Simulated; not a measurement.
With PBE (plane waves, PAW), GeS in the orthorhombic phase (Pnma; Ge on 4c, S on 4c) relaxes to a = 10.791 Å, b = 3.667 Å, c = 4.458 Å. Ge has 3 nearest neighbours from 2.46 Å (trigonal pyramidal); S has 3 nearest neighbours from 2.46 Å (trigonal pyramidal). Against the elements it lies at -269 meV/atom, with no fitted shifts.

The Kohn–Sham gap is 1.24 eV (direct). The valence maximum lies at Γ and the conduction minimum at Γ.

Measured, for comparison: gap (eV) 1.65 [room temperature; as given in M. J. van Setten, M. Giantomassi, X. Gonze et al., Physical review. B. (2017), arXiv:1709.07349] against 1.24 (no spin–orbit coupling). The calculation is for a static lattice.

The cell was relaxed with PBE under the symmetry of its start. A crystal of weakly bound layers computed without a dispersion correction: the cell and the soft elastic constants depend strongly on that. The references are the lowest solids computed at this level, not always the standard phases. Spin–orbit coupling is left out wherever it is not named.

Potentials: the earlier of the program's two PAW sets.
